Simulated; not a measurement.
**C₃H₄O₂: a spread of methods and bases**

Aim: run C₃H₄O₂ under a spread of inputs, and see what each costs and gives.

Method: the settings change from run to run; program: unnamed code, Gaussian basis.

**1. The relaxed structure**

The geometry comes from an earlier relaxation with PBE0-D4 in a triple-zeta def2 set; it is a stationary point, not always the lowest conformer.

9 atoms, charge 0, spin multiplicity 1.

Atoms are counted from 1 here; the program's logs count them from 0.

Bond lengths: O1–C2 1.346 Å, O1–H6 0.962 Å, C2–C3 1.331 Å, C2–C5 1.506 Å, C3–O4 1.397 Å, C3–H7 1.080 Å, O4–C5 1.453 Å, C5–H8 1.093 Å, C5–H9 1.092 Å. Angles: C2–O1–H6 109.7°, O1–C2–C3 136.1°, O1–C2–C5 135.4°, C3–C2–C5 88.0°, C2–C3–O4 97.0°, C2–C3–H7 141.1°, O4–C3–H7 121.9°, C3–O4–C5 87.7°, C2–C5–O4 87.3°, C2–C5–H8 118.2°, C2–C5–H9 116.2°, O4–C5–H8 110.9°, O4–C5–H9 110.7°, H8–C5–H9 111.0°.

**2. wB97X/x2c-TZVPPall**

This run has charge -1, multiplicity 2, restricted open-shell orbitals, a grid of angular degree 23, a point charge of 0.50 e beside it, relativity set to scalar.

Input file in.yaml:

```yaml
crystal:
  periodic: [false, false, false]
  atoms:
    - {symbol: O, position_ang: [-0.170506, 1.828210, -0.253813]}
    - {symbol: C, position_ang: [0.117325, 0.518994, -0.129413]}
    - {symbol: C, position_ang: [1.211888, -0.233943, -0.213070]}
    - {symbol: O, position_ang: [0.628177, -1.429225, 0.213939]}
    - {symbol: C, position_ang: [-0.617901, -0.697459, 0.367787]}
    - {symbol: H, position_ang: [-1.014958, 1.932685, -0.701689]}
    - {symbol: H, position_ang: [2.262993, -0.164494, -0.450502]}
    - {symbol: H, position_ang: [-1.400744, -1.122675, -0.265238]}
    - {symbol: H, position_ang: [-0.927675, -0.678391, 1.414799]}
basis:
  gaussian: {orbitals: x2c-TZVPPall, final_grid: {core_spheres: 8, valence_spheres: 7, degree: 23}, point_charges: [{charge: 0.50, position_ang: [6.328, 0.875, -0.308]}]}
total_charge: -1
magnetization: {spin_polarized: false, initial_magnetization: 1}
hamiltonian: {xc: {name: wB97X}, pseudopotentials: {relativity: scalar}}
```

Launch:

```sh
$ dft run in.yaml --threads 2 --pin off --events-out ev --progress --plain --max-ram 4352MiB
```

The log of the run:

```text
Functional definition: wB97X
  name "wB97X"
  cite "Chai & Head-Gordon, J. Chem. Phys. 128, 084106 (2008) doi:10.1063/1.2834918"
  cite "Becke, J. Chem. Phys. 107, 8554 (1997) doi:10.1063/1.475007"
  parameter omega = 0.3/bohr
  parameter cx = 0.157706
  parameter cx1 = 0.726479
  parameter cx2 = 1.04760
  parameter cx3 = -5.70635
  parameter cx4 = 13.2794
  parameter css1 = -4.33879
  parameter css2 = 18.2308
  parameter css3 = -31.7430
  parameter css4 = 17.2901
  parameter cos1 = 2.37031
  parameter cos2 = -11.3995
  parameter cos3 = 6.58405
  parameter cos4 = -3.78132
  # The coefficients of nought are those of the uniform gas.
  exchange = spin_sum(e_x_unif_sr(omega)*poly(b97_u_x, 1 - cx, cx1, cx2, cx3, cx4)) + cx*exact_x_sr(omega)
      + exact_x_lr(omega)
  correlation = spin_sum(e_c_pw_same_spin*poly(b97_u_same, 1, css1, css2, css3, css4))
      + integral(e_c_pw_opposite_spin*poly(b97_u_opposite, 1, cos1, cos2, cos3, cos4))
1078 factors; their error is unknown
255 factors; integrals over basis functions are off by at most 7.4e-6 eV
mean field evaluation 1: about -7269.6938 eV, gradient 2.6e1 eV
mean field evaluation 2: about -7270.5111 eV, gradient 2.3e1 eV
mean field evaluation 4: about -7271.4034 eV, gradient 2.0e0 eV
mean field evaluation 8: about -7271.4533 eV, gradient 3.1e-1 eV
mean field evaluation 16: about -7271.4447 eV, gradient 4.3e-3 eV
mean field evaluation 32: about -7271.4447 eV, gradient 5.2e-6 eV
mean field -7271.44471450 eV, -267.2206644957 hartree, gradient 9.1e-6 eV, S^2 0.750000; 4 other end points of the search recorded, 0 dependent functions left out
reference -7271.44469953 eV, -267.2206639453 hartree; 20, 19 occupied and 191, 192 virtual orbitals, 1078 factors
Total energy: -7271.44469953 eV, -267.2206639453 hartree
Relativity: scalar
```

Wall time 16 s (2 threads of Arm Neoverse V1, shared host); peak memory 0.78 GiB.

**3. wB97X-V/6-31++G****

Set apart from the defaults: multiplicity 3, restricted open-shell orbitals.

Edit in.yaml of step 2 so:

```diff
@@ -13,5 +13,4 @@
 basis:
-  gaussian: {orbitals: x2c-TZVPPall, final_grid: {core_spheres: 8, valence_spheres: 7, degree: 23}, point_charges: [{charge: 0.50, position_ang: [6.328, 0.875, -0.308]}]}
-total_charge: -1
-magnetization: {spin_polarized: false, initial_magnetization: 1}
-hamiltonian: {xc: {name: wB97X}, pseudopotentials: {relativity: scalar}}
+  gaussian: {orbitals: "6-31++G**"}
+magnetization: {spin_polarized: false, initial_magnetization: 2}
+hamiltonian: {xc: {name: wB97X-V}}
```

Same command.

The log of the run, shortened:

```text
Functional definition: wB97X-V
  name "wB97X-V"
  cite "Mardirossian & Head-Gordon, Phys. Chem. Chem. Phys. 16, 9904 (2014) doi:10.1039/C3CP54374A"
  cite "Becke, J. Chem. Phys. 107, 8554 (1997) doi:10.1063/1.475007"
  cite "Vydrov & Van Voorhis, J. Chem. Phys. 133, 244103 (2010) doi:10.1063/1.3521275"
[...]
      + integral(e_c_pw_opposite_spin*poly(b97_u_opposite, cos0, cos1)) + vv10(b, c)
1130 factors; their error is unknown
282 factors; integrals over basis functions are off by at most 1.5e-5 eV
[...]
mean field -7261.70653543 eV, -266.8627930155 hartree, gradient 2.9e-5 eV, S^2 2.000000; 2 other end points of the search recorded, 0 dependent functions left out
reference -7261.70653670 eV, -266.8627930621 hartree; 20, 18 occupied and 99, 101 virtual orbitals, 1130 factors
Total energy: -7261.70653670 eV, -266.8627930621 hartree
```

Run time: 16 s. Hardware: 2 threads of Arm Neoverse V1, shared host; peak memory 0.42 GiB.

**4. rPW86-PBE/def2-TZVPP**

Options: high accuracy.

Edit in.yaml of step 3 so:

```diff
@@ -13,4 +13,4 @@
 basis:
-  gaussian: {orbitals: "6-31++G**"}
-magnetization: {spin_polarized: false, initial_magnetization: 2}
-hamiltonian: {xc: {name: wB97X-V}}
+  gaussian: {orbitals: def2-TZVPP}
+hamiltonian: {xc: {name: rPW86-PBE}}
+accuracy: high
```

The command is unchanged.

The log of the run:

```text
Functional definition: rPW86-PBE
  name "rPW86-PBE"
  cite "Murray, Lee & Langreth, J. Chem. Theory Comput. 5, 2754 (2009) doi:10.1021/ct900365q"
  cite "Perdew, Burke & Ernzerhof, Phys. Rev. Lett. 77, 3865 (1996) doi:10.1103/PhysRevLett.77.3865"
  parent pbe
  exchange = rpw86_x
  correlation = pbe_c
3734 factors; integrals over basis functions are off by at most 5.8e-9 eV
mean field evaluation 1: about -7275.1698 eV, gradient 7.1e1 eV
mean field evaluation 2: about -7260.0269 eV, gradient 1.1e2 eV
mean field evaluation 4: about -7285.1823 eV, gradient 1.1e1 eV
mean field evaluation 8: about -7285.3891 eV, gradient 3.5e-1 eV
mean field evaluation 16: about -7285.3835 eV, gradient 6.8e-5 eV
mean field -7285.38349526 eV, -267.7329052404 hartree, gradient 1.8e-8 eV, S^2 0.000000; 0 other end points of the search recorded, 0 dependent functions left out
reference -7285.38350779 eV, -267.7329057011 hartree; 19, 19 occupied and 192, 192 virtual orbitals, 3734 factors
Total energy: -7285.38350779 eV, -267.7329057011 hartree
```

Wall time 26 s (2 threads of Arm Neoverse V1, shared host); peak memory 1.2 GiB.

**5. RPA/def2-TZVPD**

Options: relativity set to scalar, correlated electrons set to outside_noble_gas, high accuracy.

Edit in.yaml of step 4 so:

```diff
@@ -13,4 +13,5 @@
 basis:
-  gaussian: {orbitals: def2-TZVPP}
-hamiltonian: {xc: {name: rPW86-PBE}}
+  gaussian: {orbitals: def2-TZVPD}
+hamiltonian: {xc: {name: HF}, pseudopotentials: {relativity: scalar}}
+correlation: {method: rpa, electrons: outside_noble_gas}
 accuracy: high
```

Same command.

The log of the run:

```text
Functional definition: HF
  name "HF"
  cite "Fock, Z. Phys. 61, 126 (1930) doi:10.1007/BF01340294"
  parent pbe
  exchange = exact_x
  correlation = 0
3734 factors; integrals over basis functions are off by at most 3.6e-9 eV
mean field evaluation 1: about -7229.9562 eV, gradient 3.6e1 eV
mean field evaluation 2: about -7230.0962 eV, gradient 3.6e1 eV
mean field evaluation 4: about -7233.0074 eV, gradient 4.9e0 eV
mean field evaluation 8: about -7233.0698 eV, gradient 1.2e-1 eV
mean field evaluation 16: about -7233.0698 eV, gradient 1.9e-8 eV
mean field -7233.06981803 eV, -265.8104130619 hartree, gradient 1.9e-8 eV, S^2 0.000000; 0 other end points of the search recorded, 0 dependent functions left out
5 core orbitals not correlated: weight in the atoms' cores, before any rotation towards them, 1.000 or more for the frozen orbitals, at most 0.000 for the correlated occupied ones
reference -7233.06981803 eV, -265.8104130619 hartree; 14, 14 occupied and 208, 208 virtual orbitals, 3734 factors
Total energy: -7262.44027626 eV, -266.8897574936 hartree
Relativity: scalar
```

Run time: 37 s. Hardware: 2 threads of Arm Neoverse V1, shared host; peak memory 1.7 GiB.

**6. PBEsol/x2c-TZVPPall**

Set apart from the defaults: atoms shaken by 0.15 Å, density fitting with cc-pVTZ-jkfit, a grid of angular degree 47, finite nuclei, D3(BJ) with three-body dispersion.

Input file in.yaml:

```yaml
crystal:
  periodic: [false, false, false]
  atoms:
    - {symbol: O, position_ang: [-0.296209, 1.896601, 0.059251]}
    - {symbol: C, position_ang: [0.237408, 0.527516, -0.081386]}
    - {symbol: C, position_ang: [1.243357, -0.209889, -0.344546]}
    - {symbol: O, position_ang: [0.589083, -1.365163, 0.159713]}
    - {symbol: C, position_ang: [-0.308781, -0.651024, 0.283453]}
    - {symbol: H, position_ang: [-0.948406, 1.645004, -0.724260]}
    - {symbol: H, position_ang: [2.179638, 0.054965, -0.601495]}
    - {symbol: H, position_ang: [-1.329957, -1.193249, -0.128192]}
    - {symbol: H, position_ang: [-0.942206, -0.429394, 1.205276]}
basis:
  gaussian: {orbitals: x2c-TZVPPall, fitting: {mean_field: cc-pVTZ-jkfit}, final_grid: {core_spheres: 20, valence_spheres: 16, degree: 47}, nuclear_model: gaussian}
hamiltonian: {xc: {name: PBEsol}, dispersion: d3bjatm}
output: {forces: true}
```

The command is unchanged.

The log of the run, shortened:

```text
Functional definition: PBEsol
  name "PBEsol"
  cite "Perdew et al., Phys. Rev. Lett. 100, 136406 (2008) doi:10.1103/PhysRevLett.100.136406"
  cite "Perdew, Burke & Ernzerhof, Phys. Rev. Lett. 77, 3865 (1996) doi:10.1103/PhysRevLett.77.3865"
  parent pbesol
[...]
515 factors; integrals over basis functions are off by at most 6.7e-1 eV
[...]
mean field -7234.98620209 eV, -265.8808388769 hartree, gradient 5.6e-5 eV, S^2 0.000000; 0 other end points of the search recorded, 0 dependent functions left out
[...]
reference -7234.98623533 eV, -265.8808400987 hartree; 19, 19 occupied and 192, 192 virtual orbitals, 515 factors
Total energy: -7235.03678138 eV, -265.8826976318 hartree
Relativity: scalar
Atom 0 at    -0.296209     1.896601     0.059251 Å, force    -0.244623    -3.814970    -3.270361 eV/Å
Atom 1 at     0.237408     0.527516    -0.081386 Å, force    -3.341529     8.008113    -0.533389 eV/Å
Atom 2 at     1.243357    -0.209889    -0.344546 Å, force     2.911854    -0.685762    -0.227897 eV/Å
Atom 3 at     0.589083    -1.365163     0.159713 Å, force    15.139177   -10.696829    -2.283949 eV/Å
Atom 4 at    -0.308781    -0.651024     0.283453 Å, force   -21.853578     5.085614     4.555177 eV/Å
Atom 5 at    -0.948406     1.645004    -0.724260 Å, force     0.949384     1.782155     1.941621 eV/Å
Atom 6 at     2.179638     0.054965    -0.601495 Å, force     3.969478    -0.398549    -0.827866 eV/Å
Atom 7 at    -1.329957    -1.193249    -0.128192 Å, force     1.208640     1.421822    -0.557143 eV/Å
Atom 8 at    -0.942206    -0.429394     1.205276 Å, force     1.261197    -0.701594     1.203808 eV/Å
Dipole moment:    -0.108527    -0.020676    -0.221519 e Å
```

Wall time 4.5 s (2 threads of Arm Neoverse V1, shared host); peak memory 0.26 GiB.

Largest force 22.895 eV/Å, dipole 1.19 D.

**7. HSE06/aug-cc-pVDZ**

Set apart from the defaults: relativity set to scalar.

Input file in.yaml:

```yaml
crystal:
  periodic: [false, false, false]
  atoms:
    - {symbol: O, position_ang: [-0.170506, 1.828210, -0.253813]}
    - {symbol: C, position_ang: [0.117325, 0.518994, -0.129413]}
    - {symbol: C, position_ang: [1.211888, -0.233943, -0.213070]}
    - {symbol: O, position_ang: [0.628177, -1.429225, 0.213939]}
    - {symbol: C, position_ang: [-0.617901, -0.697459, 0.367787]}
    - {symbol: H, position_ang: [-1.014958, 1.932685, -0.701689]}
    - {symbol: H, position_ang: [2.262993, -0.164494, -0.450502]}
    - {symbol: H, position_ang: [-1.400744, -1.122675, -0.265238]}
    - {symbol: H, position_ang: [-0.927675, -0.678391, 1.414799]}
basis:
  gaussian: {orbitals: aug-cc-pVDZ}
hamiltonian: {xc: {name: HSE06}, pseudopotentials: {relativity: scalar}}
```

Same command.

The log of the run, shortened:

```text
Functional definition: HSE06
  name "HSE06"
  cite "Heyd, Scuseria & Ernzerhof, J. Chem. Phys. 118, 8207 (2003) doi:10.1063/1.1564060"
  cite "Krukau, Vydrov, Izmaylov & Scuseria, J. Chem. Phys. 125, 224106 (2006) doi:10.1063/1.2404663"
  cite "Heyd & Scuseria, J. Chem. Phys. 120, 7274 (2004) doi:10.1063/1.1668634"
  cite "Ernzerhof & Perdew, J. Chem. Phys. 109, 3313 (1998) doi:10.1063/1.476928"
  cite "Perdew, Burke & Ernzerhof, Phys. Rev. Lett. 77, 3865 (1996) doi:10.1103/PhysRevLett.77.3865"
  parent pbe
[...]
  # The whole range is PBE's own exchange, as in plane waves. The composition of these papers is wPBEh.
[...]
1302 factors; their error is unknown
209 factors; integrals over basis functions are off by at most 4.2e-7 eV
[...]
mean field -7264.21274008 eV, -266.9548943378 hartree, gradient 4.2e-5 eV, S^2 0.000000; 0 other end points of the search recorded, 0 dependent functions left out
reference -7264.21281643 eV, -266.9548971436 hartree; 19, 19 occupied and 132, 132 virtual orbitals, 1302 factors
Total energy: -7264.21281643 eV, -266.9548971436 hartree
Relativity: scalar
```

Run time: 3 s. Hardware: 2 threads of Arm Neoverse V1, shared host; peak memory 0.27 GiB.

**8. PBE-QIDH/aug-cc-pVDZ**

Options: the search for lower states set to full.

Edit in.yaml of step 7 so:

```diff
@@ -14,2 +14,4 @@
   gaussian: {orbitals: aug-cc-pVDZ}
-hamiltonian: {xc: {name: HSE06}, pseudopotentials: {relativity: scalar}}
+hamiltonian: {xc: {name: PBE-QIDH}}
+scf: {lower_state_search: full}
+output: {forces: true}
```

Launched as before.

The log of the run, shortened:

```text
Functional definition: PBE-QIDH
  name "PBE-QIDH"
  cite "Brémond, Sancho-García, Pérez-Jiménez & Adamo, J. Chem. Phys. 141, 031101 (2014) doi:10.1063/1.4890314"
  cite "Perdew, Burke & Ernzerhof, Phys. Rev. Lett. 77, 3865 (1996) doi:10.1103/PhysRevLett.77.3865"
[...]
1490 factors; integrals over basis functions are off by at most 6.2e-4 eV
[...]
mean field -7249.84399571 eV, -266.4268527217 hartree, gradient 9.9e-6 eV, S^2 0.000000; 0 other end points of the search recorded, 0 dependent functions left out
5 core orbitals not correlated: weight in the atoms' cores, before any rotation towards them, 1.000 or more for the frozen orbitals, at most 0.000 for the correlated occupied ones
reference -7249.84401718 eV, -266.4268535105 hartree; 14, 14 occupied and 132, 132 virtual orbitals, 1490 factors
second order -24.75596627 eV of doubles, -0.00000000 eV of singles
[...]
Total energy: -7258.09600594 eV, -266.7301085040 hartree
Atom 0 at    -0.170506     1.828210    -0.253813 Å, force    -0.166823     0.250122    -0.081225 eV/Å
Atom 1 at     0.117325     0.518994    -0.129413 Å, force    -0.367326     0.116639     0.038175 eV/Å
Atom 2 at     1.211888    -0.233943    -0.213070 Å, force     0.427973    -0.163104    -0.069262 eV/Å
Atom 3 at     0.628177    -1.429225     0.213939 Å, force     0.046915    -0.202637     0.032441 eV/Å
Atom 4 at    -0.617901    -0.697459     0.367787 Å, force    -0.178698     0.044371     0.036018 eV/Å
Atom 5 at    -1.014958     1.932685    -0.701689 Å, force     0.137906    -0.030291     0.060873 eV/Å
Atom 6 at     2.262993    -0.164494    -0.450502 Å, force     0.121849     0.017523    -0.033384 eV/Å
Atom 7 at    -1.400744    -1.122675    -0.265238 Å, force    -0.031101    -0.037197    -0.069251 eV/Å
Atom 8 at    -0.927675    -0.678391     1.414799 Å, force     0.009305     0.004574     0.085615 eV/Å
Dipole moment:    -0.396456     0.164988    -0.131745 e Å
```

Run time: 13 s. Hardware: 2 threads of Arm Neoverse V1, shared host; peak memory 0.55 GiB.

Largest force 0.463 eV/Å, dipole 2.16 D.

**9. BLYP/aug-cc-pVDZ**

This run has D3(BJ) with three-body dispersion.

Edit in.yaml of step 8 so:

```diff
@@ -14,4 +14,3 @@
   gaussian: {orbitals: aug-cc-pVDZ}
-hamiltonian: {xc: {name: PBE-QIDH}}
-scf: {lower_state_search: full}
+hamiltonian: {xc: {name: BLYP}, dispersion: d3bjatm}
 output: {forces: true}
```

Launched as before.

The log of the run, shortened:

```text
Functional definition: BLYP
  name "BLYP"
  cite "Becke, Phys. Rev. A 38, 3098 (1988) doi:10.1103/PhysRevA.38.3098"
  cite "Lee, Yang & Parr, Phys. Rev. B 37, 785 (1988) doi:10.1103/PhysRevB.37.785"
[...]
1280 factors; their error is unknown
[...]
mean field -7266.69065259 eV, -267.0459559428 hartree, gradient 6.2e-5 eV, S^2 0.000000; 0 other end points of the search recorded, 0 dependent functions left out
[...]
reference -7266.69110502 eV, -267.0459725692 hartree; 19, 19 occupied and 132, 132 virtual orbitals, 1280 factors
Total energy: -7267.00265442 eV, -267.0574217987 hartree
Atom 0 at    -0.170506     1.828210    -0.253813 Å, force     0.339271     1.049388     0.199201 eV/Å
Atom 1 at     0.117325     0.518994    -0.129413 Å, force    -0.552763     0.187593    -0.067125 eV/Å
Atom 2 at     1.211888    -0.233943    -0.213070 Å, force     1.355138     0.165663    -0.365234 eV/Å
Atom 3 at     0.628177    -1.429225     0.213939 Å, force     0.498382    -1.526544     0.239622 eV/Å
Atom 4 at    -0.617901    -0.697459     0.367787 Å, force    -1.011265     0.152710     0.226192 eV/Å
Atom 5 at    -1.014958     1.932685    -0.701689 Å, force    -0.624117     0.147466    -0.309056 eV/Å
Atom 6 at     2.262993    -0.164494    -0.450502 Å, force     0.448674     0.026315    -0.101281 eV/Å
Atom 7 at    -1.400744    -1.122675    -0.265238 Å, force    -0.317122    -0.188967    -0.238138 eV/Å
Atom 8 at    -0.927675    -0.678391     1.414799 Å, force    -0.136198    -0.013625     0.415819 eV/Å
Dipole moment:    -0.390295     0.156590    -0.120482 e Å
```

It took 3.3 s on 2 threads of Arm Neoverse V1, shared host.

Largest force 1.624 eV/Å, dipole 2.10 D.

**10. wB97X-V/cc-pVDZ**

Options: multiplicity 3, restricted open-shell orbitals.

Edit in.yaml of step 9 so:

```diff
@@ -13,4 +13,5 @@
 basis:
-  gaussian: {orbitals: aug-cc-pVDZ}
-hamiltonian: {xc: {name: BLYP}, dispersion: d3bjatm}
+  gaussian: {orbitals: cc-pVDZ}
+magnetization: {spin_polarized: false, initial_magnetization: 2}
+hamiltonian: {xc: {name: wB97X-V}}
 output: {forces: true}
```

Launched as before.

The log of the run, shortened:

```text
Functional definition: wB97X-V
  name "wB97X-V"
  cite "Mardirossian & Head-Gordon, Phys. Chem. Chem. Phys. 16, 9904 (2014) doi:10.1039/C3CP54374A"
  cite "Becke, J. Chem. Phys. 107, 8554 (1997) doi:10.1063/1.475007"
  cite "Vydrov & Van Voorhis, J. Chem. Phys. 133, 244103 (2010) doi:10.1063/1.3521275"
[...]
      + integral(e_c_pw_opposite_spin*poly(b97_u_opposite, cos0, cos1)) + vv10(b, c)
823 factors; integrals over basis functions are off by at most 1.1e-3 eV
247 factors; integrals over basis functions are off by at most 5.0e-6 eV
[...]
mean field -7261.69352075 eV, -266.8623147351 hartree, gradient 5.9e-5 eV, S^2 2.000000; 0 other end points of the search recorded, 0 dependent functions left out
[...]
reference -7261.69351976 eV, -266.8623146985 hartree; 20, 18 occupied and 70, 72 virtual orbitals, 823 factors
Total energy: -7261.69351976 eV, -266.8623146985 hartree
Atom 0 at    -0.170506     1.828210    -0.253813 Å, force     0.795688     0.270432     0.239825 eV/Å
Atom 1 at     0.117325     0.518994    -0.129413 Å, force    -8.788721     3.813454     0.434169 eV/Å
Atom 2 at     1.211888    -0.233943    -0.213070 Å, force     9.394828    -5.474692    -0.724832 eV/Å
Atom 3 at     0.628177    -1.429225     0.213939 Å, force     0.337173     1.368258    -0.396811 eV/Å
Atom 4 at    -0.617901    -0.697459     0.367787 Å, force    -0.622650     0.507337     0.128492 eV/Å
Atom 5 at    -1.014958     1.932685    -0.701689 Å, force    -0.397331    -0.016207    -0.078108 eV/Å
Atom 6 at     2.262993    -0.164494    -0.450502 Å, force     0.183727    -0.060683    -0.015989 eV/Å
Atom 7 at    -1.400744    -1.122675    -0.265238 Å, force    -0.514631    -0.255085    -0.206244 eV/Å
Atom 8 at    -0.927675    -0.678391     1.414799 Å, force    -0.388084    -0.152814     0.619497 eV/Å
Dipole moment:    -0.438111     0.216090    -0.135255 e Å
```

Run time: 11 s. Hardware: 2 threads of Arm Neoverse V1, shared host; peak memory 0.3 GiB.

Largest force 10.898 eV/Å, dipole 2.43 D.

**11. All runs side by side**

| level | charge | multiplicity | geometry | functions | energy (eV) | time |
| --- | --- | --- | --- | --- | --- | --- |
| wB97X/x2c-TZVPPall | -1 | 2 | relaxed, point charge | 211 | -7271.445 | 16 s |
| wB97X-V/6-31++G** | 0 | 3 | relaxed | 119 | -7261.707 | 16 s |
| rPW86-PBE/def2-TZVPP | 0 | 1 | relaxed | 211 | -7285.384 | 26 s |
| RPA/def2-TZVPD | 0 | 1 | relaxed | 227 | -7262.440 | 37 s |
| PBEsol/x2c-TZVPPall | 0 | 1 | shaken | 211 | -7235.037 | 4.5 s |
| HSE06/aug-cc-pVDZ | 0 | 1 | relaxed | 151 | -7264.213 | 3 s |
| PBE-QIDH/aug-cc-pVDZ | 0 | 1 | relaxed | 151 | -7258.096 | 13 s |
| BLYP/aug-cc-pVDZ | 0 | 1 | relaxed | 151 | -7267.003 | 3.3 s |
| wB97X-V/cc-pVDZ | 0 | 3 | relaxed | 90 | -7261.694 | 11 s |

**12. Results**

| quantity | value |
| --- | --- |
| runs | 9 |
| quickest | HSE06/aug-cc-pVDZ, 3 s |
| slowest | RPA/def2-TZVPD, 37 s |
| spread of total energies, same state and geometry | 27.3 eV |
| dipole, same state and geometry | 2.10 to 2.16 D |

What this shows: Run time spans a factor of 13, from HSE06/aug-cc-pVDZ to RPA/def2-TZVPD. The jobs differ in tasks and options as well as level. The totals spread over 27 eV; they can't be compared across methods or bases. At the PBE0-D4/def2-TZVP geometry and in the same state, runs without warnings or point charges leave forces up to 1.62 eV/Å (BLYP/aug-cc-pVDZ), against 22.9 eV/Å where the atoms were moved.
